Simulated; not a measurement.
**CHOSi (doublet): one geometry, many settings at a displaced geometry (v2)**

Aim: run CHOSi (doublet) at one geometry under a spread of methods and options, and see what each costs and gives.

The runs use an electronic-structure code, Gaussian basis; the settings change from run to run.

17 further runs of the same task are left out: 5 that didn't finish, 12 set aside as unsound or not needed.

## Step 1: The system

The geometry is a PBE0/def2-TZVP stationary point (not a proven minimum) with its atoms shifted at random (size 0.100 Å).

4 atoms, charge 0, spin multiplicity 2.

Atoms are counted from 1 here; the program's logs count them from 0.

Bond lengths: O1–C2 1.349 Å, O1–Si3 1.847 Å, C2–Si3 1.769 Å, C2–H4 1.059 Å. Angles: C2–O1–Si3 65.0°, O1–C2–Si3 71.2°, O1–C2–H4 115.6°, Si3–C2–H4 165.9°, O1–Si3–C2 43.8°.

## Step 2: MP2 on UHF/cc-pVDZ

File in.yaml:

```yaml
crystal:
  periodic: [false, false, false]
  atoms:
    - {symbol: O, position_ang: [0.078175, -0.657440, 0.837755]}
    - {symbol: C, position_ang: [-0.086699, 0.680330, 0.777301]}
    - {symbol: Si, position_ang: [-0.010078, 0.040436, -0.870130]}
    - {symbol: H, position_ang: [0.073030, 1.202171, 1.685144]}
basis:
  gaussian: {orbitals: cc-pVDZ}
magnetization: {spin_polarized: true, initial_magnetization: 1}
correlation: {method: mp2, electrons: outside_noble_gas}
scf: {lower_state_search: off}
```

Run with:

```
$ dft run in.yaml --threads 1 --pin off --events-out ev --progress --plain --max-ram 2393MiB
```

The log of the run:

```text
Functional definition: HF
  name "HF"
  cite "Fock, Z. Phys. 61, 126 (1930) doi:10.1007/BF01340294"
  parent pbe
  exchange = exact_x
  correlation = 0
these checks for a lower state are left out or cut short: stability, starts, cluster_reference, orbital_swaps, neighbouring_geometries, increment
488 factors; integrals over basis functions are off by at most 1.1e-3 eV
mean field evaluation 1: about -10940.7527 eV, gradient 2.0e1 eV
mean field evaluation 2: about -10940.8414 eV, gradient 2.0e1 eV
mean field evaluation 4: about -10942.9019 eV, gradient 2.2e0 eV
mean field evaluation 8: about -10942.9529 eV, gradient 3.5e-1 eV
mean field evaluation 16: about -10942.9594 eV, gradient 3.0e-6 eV
mean field -10942.95942823 eV, -402.1463415832 hartree, gradient 3.0e-6 eV, S^2 0.773079; 0 other end points of the search recorded, 0 dependent functions left out
7 core orbitals not correlated: weight in the atoms' cores, before any rotation towards them, 1.000 or more for the frozen orbitals, at most 0.000 for the correlated occupied ones
reference -10942.95942823 eV, -402.1463415832 hartree; 8, 7 occupied and 36, 37 virtual orbitals, 488 factors
second order -10.41827435 eV of doubles, -0.00000000 eV of singles
Total energy: -10953.37770258 eV, -402.5292061038 hartree
Checks for a lower state left out: stability, starts, cluster_reference, orbital_swaps, neighbouring_geometries, increment
```

Run time: 0.3 s. Hardware: 1 thread of Arm Neoverse V2, shared host.

From the report: ⟨S²⟩ of the determinant 0.773 (pure doublet: 0.75).

## Step 3: CCSD(T) on UHF/cc-pVDZ

Edit in.yaml of step 2 so:

```diff
@@ -10,3 +10,3 @@
 magnetization: {spin_polarized: true, initial_magnetization: 1}
-correlation: {method: mp2, electrons: outside_noble_gas}
-scf: {lower_state_search: off}
+correlation: {method: ccsd_t, electrons: all}
+output: {forces: true}
```

The command is unchanged.

The log of the run, cut to the lines that bear on the results:

```text
Functional definition: HF
  name "HF"
  cite "Fock, Z. Phys. 61, 126 (1930) doi:10.1007/BF01340294"
  parent pbe
[...]
488 factors; integrals over basis functions are off by at most 1.1e-3 eV
[...]
mean field -10942.95942823 eV, -402.1463415832 hartree, gradient 3.0e-6 eV, S^2 0.773079; 7 other end points of the search recorded, 0 dependent functions left out
determinant -10942.95942823 eV, -402.1463415832 hartree, with singles and doubles -10954.27273043 eV, -402.5620977704 hartree
determinant -10940.27958217 eV, -402.0478590570 hartree, with singles and doubles -10950.94106771 eV, -402.4396614238 hartree
determinant -10940.18257445 eV, -402.0442940888 hartree, with singles and doubles -10951.42952966 eV, -402.4576120695 hartree
reference -10942.95942823 eV, -402.1463415832 hartree; 15, 14 occupied and 36, 37 virtual orbitals, 488 factors
second order -10.72954469 eV of doubles, -0.00000000 eV of singles
cycle   1  -11.31563905 eV  change   -2.3e-3 eV  update   6.2e-3
[...]
cycle  15  -11.32367353 eV  change   -1.5e-6 eV  update   4.4e-7
perturbative correction -0.45459653 eV, -0.0167061142 hartree
[...]
Total energy: -10954.73769828 eV, -402.5791850241 hartree
Atom 0 at     0.078175    -0.657440     0.837755 Å, force     0.013278    -0.954931     0.751632 eV/Å
Atom 1 at    -0.086699     0.680330     0.777301 Å, force     0.321405    -0.488437    -0.714974 eV/Å
Atom 2 at    -0.010078     0.040436    -0.870130 Å, force    -0.203579     0.349113    -1.192338 eV/Å
Atom 3 at     0.073030     1.202171     1.685144 Å, force    -0.131104     1.094255     1.155680 eV/Å
Dipole moment:     0.014248     0.216216    -0.023054 e Å
```

Run time: 32 s. Hardware: 1 thread of Arm Neoverse V2, shared host; peak memory 0.31 GiB.

From the report: ⟨S²⟩ of the determinant 0.773 (pure doublet: 0.75); correlation -11.7783 eV; T1 0.025; largest double amplitude 0.06.

## Step 4: CCSD/STO-3G

Edit in.yaml of step 3 so:

```diff
@@ -8,5 +8,5 @@
 basis:
-  gaussian: {orbitals: cc-pVDZ}
-magnetization: {spin_polarized: true, initial_magnetization: 1}
-correlation: {method: ccsd_t, electrons: all}
-output: {forces: true}
+  gaussian: {orbitals: STO-3G}
+magnetization: {spin_polarized: false, initial_magnetization: 1}
+hamiltonian: {xc: {name: PBE}}
+correlation: {method: ccsd, electrons: outside_noble_gas}
```

The command is unchanged.

The log of the run, cut to the lines that bear on the results:

```text
Functional definition: PBE
  name "PBE"
  cite "Perdew, Burke & Ernzerhof, Phys. Rev. Lett. 77, 3865 (1996) doi:10.1103/PhysRevLett.77.3865"
  parent pbe
[...]
253 factors; integrals over basis functions are off by at most 2.3e-5 eV
[...]
mean field -10834.47650001 eV, -398.1596675033 hartree, gradient 1.6e-6 eV, S^2 0.750000; 3 other end points of the search recorded, 0 dependent functions left out
7 core orbitals not correlated: weight in the atoms' cores, before any rotation towards them, 0.999 or more for the frozen orbitals, at most 0.000 for the correlated occupied ones
reference -10810.78875189 eV, -397.2891588160 hartree; 8, 7 occupied and 5, 6 virtual orbitals, 253 factors
second order -4.60982495 eV of doubles, -0.31036522 eV of singles
cycle   1  -4.77022257 eV  change    1.1e-1 eV  update   1.3e-1
[...]
cycle  13  -5.11504311 eV  change   -1.6e-5 eV  update   1.6e-5
Total energy: -10815.90379500 eV, -397.4771331833 hartree
```

Run time: 1.1 s. Hardware: 1 thread of Arm Neoverse V2, shared host.

From the report: correlation -5.1150 eV; T1 0.013; largest double amplitude 0.10. The orbitals are Kohn-Sham ones, so correlation energy and T1 don't compare with those on Hartree-Fock orbitals.

## Step 5: MP2 on UHF/6-31G*

File in.yaml:

```yaml
crystal:
  periodic: [false, false, false]
  atoms:
    - {symbol: O, position_ang: [0.078175, -0.657440, 0.837755]}
    - {symbol: C, position_ang: [-0.086699, 0.680330, 0.777301]}
    - {symbol: Si, position_ang: [-0.010078, 0.040436, -0.870130]}
    - {symbol: H, position_ang: [0.073030, 1.202171, 1.685144]}
basis:
  gaussian: {orbitals: "6-31G*", fitting: {mean_field: def2-universal-jkfit}, point_charges: [{charge: -1.00, position_ang: [3.557, -0.190, -0.631]}]}
magnetization: {spin_polarized: true, initial_magnetization: 1}
correlation: {method: mp2, electrons: outside_noble_gas}
output: {forces: true}
```

Same command.

The log of the run, cut to the lines that bear on the results:

```text
Functional definition: HF
  name "HF"
  cite "Fock, Z. Phys. 61, 126 (1930) doi:10.1007/BF01340294"
  parent pbe
[...]
298 factors; integrals over basis functions are off by at most 5.7e-2 eV
[...]
mean field -10942.73028225 eV, -402.1379206239 hartree, gradient 2.0e-6 eV, S^2 0.775887; 3 other end points of the search recorded, 0 dependent functions left out
7 core orbitals not correlated: weight in the atoms' cores, before any rotation towards them, 1.000 or more for the frozen orbitals, at most 0.000 for the correlated occupied ones
reference -10942.73028225 eV, -402.1379206239 hartree; 8, 7 occupied and 36, 37 virtual orbitals, 298 factors
second order -10.02321106 eV of doubles, -0.00000000 eV of singles
[...]
Total energy: -10952.75349331 eV, -402.5062668363 hartree
Atom 0 at     0.078175    -0.657440     0.837755 Å, force    -0.030978    -1.451742     0.112999 eV/Å
Atom 1 at    -0.086699     0.680330     0.777301 Å, force    -0.037998     0.154645    -1.203421 eV/Å
Atom 2 at    -0.010078     0.040436    -0.870130 Å, force     0.340838     0.401817     0.491599 eV/Å
Atom 3 at     0.073030     1.202171     1.685144 Å, force     0.030201     0.847185     0.674172 eV/Å
Dipole moment:     0.289018     0.191907    -0.157433 e Å
```

Run time: 0.54 s. Hardware: 1 thread of Arm Neoverse V2, shared host.

From the report: ⟨S²⟩ of the determinant 0.776 (pure doublet: 0.75).

## Step 6: CISD/def2-SVPD

File in.yaml:

```yaml
crystal:
  periodic: [false, false, false]
  atoms:
    - {symbol: O, position_ang: [0.078175, -0.657440, 0.837755]}
    - {symbol: C, position_ang: [-0.086699, 0.680330, 0.777301]}
    - {symbol: Si, position_ang: [-0.010078, 0.040436, -0.870130]}
    - {symbol: H, position_ang: [0.073030, 1.202171, 1.685144]}
basis:
  gaussian: {orbitals: def2-SVPD}
magnetization: {spin_polarized: false, initial_magnetization: 1}
correlation: {active_space: {ras: {orbitals: [7, 1, 60], electrons: 15, max_holes: 2, max_particles: 2}, fixed_orbitals: true}}
```

Launched as before.

The log of the run:

```text
Functional definition: HF
  name "HF"
  cite "Fock, Z. Phys. 61, 126 (1930) doi:10.1007/BF01340294"
  parent pbe
  exchange = exact_x
  correlation = 0
735 factors; integrals over basis functions are off by at most 9.7e-4 eV
mean field evaluation 1: about -10935.5333 eV, gradient 3.1e1 eV
mean field evaluation 2: about -10935.5567 eV, gradient 3.1e1 eV
mean field evaluation 4: about -10937.8846 eV, gradient 3.7e0 eV
mean field evaluation 8: about -10937.9372 eV, gradient 3.4e-1 eV
mean field evaluation 16: about -10937.9396 eV, gradient 1.9e-6 eV
mean field evaluation 32: about -10937.9324 eV, gradient 8.8e-1 eV
mean field -10937.93958204 eV, -401.9618656382 hartree, gradient 1.9e-6 eV, S^2 0.750000; 3 other end points of the search recorded, 0 dependent functions left out
reference -10937.93958204 eV, -401.9618656382 hartree; 15, 14 occupied and 60, 61 virtual orbitals, 735 factors
state -10948.21491727 eV, -402.3394772433 hartree
Total energy: -10948.21491727 eV, -402.3394772433 hartree
```

It took 30 s on 1 thread of Arm Neoverse V2, shared host; peak memory 0.37 GiB.

From the report: 456,188 determinants.

## Step 7: The runs in one table

Where basis and cores are those of an earlier UCCSDT(Q)/cc-pVDZ run (-10954.5274 eV), and the state is the same kind, the miss against it is given.

```csv
level,correlated,functions,energy (eV),from UCCSDT(Q) (meV),time
MP2 on UHF/cc-pVDZ,outside noble gas,51,-10953.3777,1149.7,0.3 s
CCSD(T) on UHF/cc-pVDZ,all,51,-10954.7377,,32 s
CCSD/STO-3G (on PBE orbitals),outside noble gas,20,-10815.9038,,1.1 s
MP2 on UHF/6-31G* (beside a point charge),outside noble gas,51,-10952.7535,,0.54 s
CISD/def2-SVPD,outside noble gas,75,-10948.2149,,30 s
```

## Step 8: Outcome

```
quantity                         value
    runs                             5
quickest     MP2 on UHF/cc-pVDZ, 0.3 s
 slowest  CCSD(T) on UHF/cc-pVDZ, 32 s
```

Total energies in different bases, with other cores or another treatment of relativity can't be set against each other. CCSD(T) on UHF/cc-pVDZ took 105 times as long as MP2 on UHF/cc-pVDZ; the jobs differ in more than the method.
